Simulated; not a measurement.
**One shape, several levels: SO2 (sulfur dioxide)**

We compute a comparison of 6 runs (UHF/STO-3G, BHLYP/STO-3G, PBE0/STO-3G, MP2/STO-3G, UMP2/STO-3G, CCSD(T)/STO-3G) of SO2 (sulfur dioxide). 

Program for the calculation: unnamed code.

47 further runs of the same task are left out: 20 that didn't finish, 27 set aside as unsound or not needed.

**Experimental background.**

In its ground state SO$_2$ is a bent molecule with two equivalent, short S–O bonds of multiple-bond character, whose motions are a symmetric stretch $\nu_1$, a bend $\nu_2$ and an antisymmetric stretch $\nu_3$.

For the ground state, FTIR absorption of 1000 µL/L SO$_2$ in SF$_6$ at about atmospheric pressure has its characteristic peak at $1360$ cm$^{-1}$ [2]. The source calls this the symmetrical stretch [2], but the position is that of $\nu_3$; $\nu_1$ lies well below it. The monomer in its stable site in solid argon at 10 K has $\nu_3$ at $1355.0$ cm$^{-1}$ [3], and the small difference may come from the matrix.

Most of the values here are for the excited $\tilde{C}\,^1B_2$ state. Its 0–0 origin, from rotationally resolved UV spectra of earlier work, is $42573.450 \pm 0.004$ cm$^{-1}$ (uncertainties for this state are $2\sigma$) [1]. This origin includes the change in zero-point energy, which puts it roughly 700 cm$^{-1}$ below the difference between the potential minima. The same earlier work gives $\nu_2 = 377.483 \pm 0.004$ cm$^{-1}$, and a Coriolis-deperturbed fit based on earlier data gives $\nu_1 = 960.047 \pm 0.019$ cm$^{-1}$ [1].

IR-UV double resonance fluorescence in a supersonic jet places the $\nu_3$ fundamental at $212.576 \pm 0.006$ cm$^{-1}$ and the deperturbed levels $(0,0,3)$ and $(0,0,5)$ at $890.943 \pm 0.011$ and $1595.795 \pm 0.013$ cm$^{-1}$ [1]. The step from one to three quanta is thus 678 cm$^{-1}$, more than three times the fundamental, so no harmonic ladder describes this mode. Combination levels include $(0,1,1)$ at $582.196 \pm 0.010$ cm$^{-1}$, also deperturbed, and $(1,0,1)$ at $1261.311 \pm 0.007$ cm$^{-1}$ [1].

The effective rotational constants of the $\tilde{C}$ zero-point level, again from earlier work, are $A = 1.15050 \pm 0.00009$, $B = 0.34751 \pm 0.00005$ and $C = 0.26537 \pm 0.00004$ cm$^{-1}$ [1]. With one quantum of $\nu_3$ they become $1.1474 \pm 0.0016$, $0.3444 \pm 0.0005$ and $0.2614 \pm 0.0004$ cm$^{-1}$ [1].

In the absorption band between 190 and 220 nm, trace SO$_2$ in SF$_6$ has a peak at $205.79$ nm, located from the common zero of first-derivative spectra taken with an excimer lamp [4]. It is a single vibronic feature and not a vertical excitation energy.

Double ionisation of an effusive jet by $40.81$ eV photons, followed by electron and ion coincidences, yields O$_2^+$ + S$^+$ with an onset at about $35.3$ eV and peak intensity at about $36.2$ eV [5]. The channel arises from dication states in the region of $^3B_1$, $^1B_1$ and $^1B_2$, and its onset is well above the thermodynamic threshold for ground-state products [5].

Sources

[1] "Observation of b$_2$ symmetry vibrational levels of the SO$_2$ $\tilde{\mbox{C}}$ $^1$B$_2$ state: Vibrational level staggering, Coriolis interactions, and rotation-vibration constants" (2016, arXiv:1604.06817)
[2] "Electrochemical and Infrared Absorption Spectroscopy Detection of SF6 Decomposition Products" (2017, doi:10.3390/s17112627)
[3] "Structure and IR Spectroscopic Properties of HNCO Complexes with SO2 Isolated in Solid Argon" (2021, doi:10.3390/molecules26216441)
[4] "Application of Excimer Lamp in Quantitative Detection of SF6 Decomposition Component SO2" (2021, doi:10.3390/s21248165)
[5] "Abiotic molecular oxygen production -- ionic pathway from sulphur dioxide" (2021, arXiv:2108.12672)

This is context; the session makes no direct comparison.

**1. The system as given**

SO2: 3 atoms, total charge 0, spin state singlet. As SMILES, `O=S=O`. The O3–S2 distance was set to 1.793 Å, away from the relaxed value.

Bond lengths: O1–S2 1.434 Å, S2–O3 1.793 Å. Angles: O1–S2–O3 116.4°.

**2. The energy at UHF/STO-3G (run 1)**

run.yaml

```yaml
crystal:
  periodic: [false, false, false]
  atoms:
    - {symbol: O, position_ang: [-1.072809, 0.972806, -0.476769]}
    - {symbol: S, position_ang: [0.177471, 0.714566, 0.176371]}
    - {symbol: O, position_ang: [0.690220, -1.001060, 0.264960]}
basis:
  gaussian:
    orbitals: STO-3G
magnetization:
  spin_polarized: true
hamiltonian:
  xc: hf
accuracy: high
```

The run is started by

```
dft run run.yaml --threads 1 --pin off --max-ram 2610MiB --events-out events.jsonl --progress --plain --runs-dir runs
```

Output:

```text
Warning: RAYON_NUM_THREADS=1 ignored (pool sized by the plan → 1); use --threads N
Functional definition: HF
  name "HF"
  exchange = exact_x
  correlation = 0
335 factors; integrals over basis functions are off by at most 2.1e-8 eV
mean field evaluation 1: about -14700.6716 eV, gradient 3.1e1 eV
mean field evaluation 2: about -14700.7494 eV, gradient 3.1e1 eV
mean field evaluation 4: about -14708.8243 eV, gradient 1.5e1 eV
mean field evaluation 8: about -14710.5456 eV, gradient 9.2e-1 eV
mean field evaluation 16: about -14710.5572 eV, gradient 1.2e-1 eV
mean field evaluation 32: about -14710.8756 eV, gradient 2.0e0 eV
mean field evaluation 64: about -14714.0532 eV, gradient 1.0e-1 eV
mean field evaluation 96: about -14713.9850 eV, gradient 4.1e-1 eV
mean field evaluation 128: about -14712.4836 eV, gradient 3.1e0 eV
mean field evaluation 160: about -14712.8926 eV, gradient 3.3e0 eV
mean field evaluation 192: about -14711.3877 eV, gradient 3.8e0 eV
mean field evaluation 224: about -14706.1292 eV, gradient 3.7e0 eV
mean field evaluation 256: about -14710.2199 eV, gradient 9.2e0 eV
mean field evaluation 288: about -14704.0177 eV, gradient 6.8e0 eV
mean field evaluation 320: about -14710.5464 eV, gradient 5.7e-2 eV
mean field evaluation 352: about -14704.0916 eV, gradient 1.3e1 eV
mean field -14714.17267783 eV, -540.7358722858 hartree, gradient 2.9e-8 eV, S^2 1.182142; 11 other end points of the search recorded, 0 dependent functions left out
reference -14714.17267783 eV, -540.7358722858 hartree; 16, 16 occupied and 3, 3 virtual orbitals, 335 factors
Total energy: -14714.17267783 eV, -540.7358722858 hartree
```

Run time: 0.83 s. Hardware: 1 thread of AMD EPYC 7R43 (Zen 3), shared host.

**3. A single-point energy at BHLYP/STO-3G (run 2)**

job.yaml

```yaml
crystal:
  periodic: [false, false, false]
  atoms:
    - {symbol: O, position_ang: [-1.072809, 0.972806, -0.476769]}
    - {symbol: S, position_ang: [0.177471, 0.714566, 0.176371]}
    - {symbol: O, position_ang: [0.690220, -1.001060, 0.264960]}
basis:
  gaussian:
    orbitals: STO-3G
total_charge: 0
hamiltonian:
  xc: {name: BHLYP}
accuracy: high
```

The run is started by

```
dft run job.yaml --threads 1 --pin off --max-ram 2610MiB --events-out events.jsonl --progress --plain --runs-dir runs
```

Output:

```text
Warning: RAYON_NUM_THREADS=1 ignored (pool sized by the plan → 1); use --threads N
Functional definition: BHLYP
  name "BHLYP"
  parameter a = 0.5
  exchange = (1 - a)*b88_x + a*exact_x
  correlation = lyp_c
335 factors; integrals over basis functions are off by at most 2.1e-8 eV
mean field evaluation 1: about -14733.9989 eV, gradient 4.9e1 eV
mean field evaluation 2: about -14669.0204 eV, gradient 1.5e2 eV
mean field evaluation 4: about -14741.4043 eV, gradient 3.3e1 eV
mean field evaluation 8: about -14744.6298 eV, gradient 4.0e-1 eV
mean field evaluation 16: about -14744.6770 eV, gradient 2.9e-4 eV
mean field -14744.67700072 eV, -541.8568854754 hartree, gradient 5.4e-8 eV, S^2 0.000000; 0 other end points of the search recorded, 0 dependent functions left out
reference -14744.67701312 eV, -541.8568859310 hartree; 16, 16 occupied and 3, 3 virtual orbitals, 335 factors
Total energy: -14744.67701312 eV, -541.8568859310 hartree
```

Wall time 0.79 s (1 thread of AMD EPYC 7R43 (Zen 3), shared host); peak memory 0.1 GiB.

Run 3 isn't shown in full; the table further down has it.

**4. A single-point energy at MP2/STO-3G (run 4)**

job.yaml

```yaml
crystal:
  periodic: [false, false, false]
  atoms:
    - symbol: O
      position_ang: [-1.072809, 0.972806, -0.476769]
    - symbol: S
      position_ang: [0.177471, 0.714566, 0.176371]
    - symbol: O
      position_ang: [0.690220, -1.001060, 0.264960]
basis:
  gaussian:
    orbitals: STO-3G
accuracy: high
correlation:
  method: mp2
  frozen_orbitals: {O: 1, S: 5}
```

The run is started by

```
dft run job.yaml --threads 1 --pin off --max-ram 2610MiB --events-out events.jsonl --progress --plain --runs-dir runs
```

Output, cut to the lines that bear on the results:

```text
Warning: RAYON_NUM_THREADS=1 ignored (pool sized by the plan → 1); use --threads N
[... 2 set-up lines as earlier in the session ...]
[...]
335 factors; integrals over basis functions are off by at most 2.1e-8 eV
[...]
mean field -14710.54649876 eV, -540.6026126629 hartree, gradient 2.4e-8 eV, S^2 0.000000; 9 other end points of the search recorded, 0 dependent functions left out; unrestricted orbitals would lower it
unrestricted determinant -14714.17267783 eV, -540.7358722858 hartree, S^2 1.1821
7 core orbitals not correlated: weight in the atoms' cores, before any rotation towards them, 1.000 or more for the frozen orbitals, at most 0.000 for the correlated occupied ones
reference -14710.54649876 eV, -540.6026126629 hartree; 9, 9 occupied and 3, 3 virtual orbitals, 335 factors
second order -4.26025574 eV of doubles, -0.00000000 eV of singles
Total energy: -14714.80675450 eV, -540.7591741735 hartree
```

It took 0.53 s on 1 thread of AMD EPYC 7R43 (Zen 3), shared host.

Run 5 isn't shown in full; the table further down has it.

**5. A single-point energy at CCSD(T)/STO-3G (run 6)**

run.yaml

```yaml
crystal:
  periodic: [false, false, false]
  atoms:
    - symbol: O
      position_ang: [-1.072809, 0.972806, -0.476769]
    - symbol: S
      position_ang: [0.177471, 0.714566, 0.176371]
    - symbol: O
      position_ang: [0.690220, -1.001060, 0.264960]
basis:
  gaussian:
    orbitals: STO-3G
correlation:
  method: ccsd_t
  frozen_orbitals: {O: 1, S: 5}
accuracy: high
scf:
  omitted_lower_state_checks: [cluster_reference, increment]
```

The run is started by

```
dft run run.yaml --threads 1 --pin off --max-ram 2610MiB --events-out events.jsonl --progress --plain --runs-dir runs
```

Output:

```text
Warning: RAYON_NUM_THREADS=1 ignored (pool sized by the plan → 1); use --threads N
[... 16 lines left out ...]
7 core orbitals not correlated: weight in the atoms' cores, before any rotation towards them, 1.000 or more for the frozen orbitals, at most 0.000 for the correlated occupied ones
[... 38 lines left out ...]
Total energy: -14717.86877357 eV, -540.8717012990 hartree
Checks for a lower state left out: cluster_reference, increment
```

Wall time 0.61 s (1 thread of AMD EPYC 7R43 (Zen 3), shared host).

**6. All runs side by side**

| run | level | frozen core orbitals | energy (Eh) | wall time |
| --- | --- | --- | --- | --- |
| 1 | UHF/STO-3G | – | -540.735872 | 0.83 s |
| 2 | BHLYP/STO-3G | – | -541.856886 | 0.79 s |
| 3 | PBE0/STO-3G | – | -541.681447 | 0.89 s |
| 4 | MP2/STO-3G | 7 | -540.759174 | 0.53 s |
| 5 | UMP2/STO-3G | 7 | -540.799990 | 0.89 s |
| 6 | CCSD(T)/STO-3G | 7 | -540.871701 | 0.61 s |

**7. Results**

| quantity | value |
| --- | --- |
| run 6: total energy | -540.87170 Eh |
| run 6: correlation energy (7 core orbitals frozen) | -269.1 mEh |
| run 6: (T) correction | -49.41 mEh |
| run 6: T1 diagnostic | 0.124 |

**Reading.** Below the UHF energy at the same shape and in the same basis (STO-3G): MP2 -23.3 mEh; UMP2 -64.1 mEh; CCSD(T) -135.8 mEh. Some of these start from another determinant than that one, so these aren't their correlation energies. Totals of different functionals can't be ranked against each other. In run 6 the T1 diagnostic is large, so a single reference may not serve. In runs 4, 6 the log says that unrestricted orbitals would lower the reference, so the values rest on an unstable closed-shell determinant (other closed-shell runs at this shape may share the fault). In runs 1, 2, 3, 4, 5, 6 the basis is minimal, so the values are rough. Spin contamination of the reference: run 1 ⟨S²⟩ = 1.18, run 5 ⟨S²⟩ = 1.18. Where it is this large, the reference is a mixture of spin states, and values that rest on it are in doubt. All runs together took 4.5 s, the longest 0.89 s.
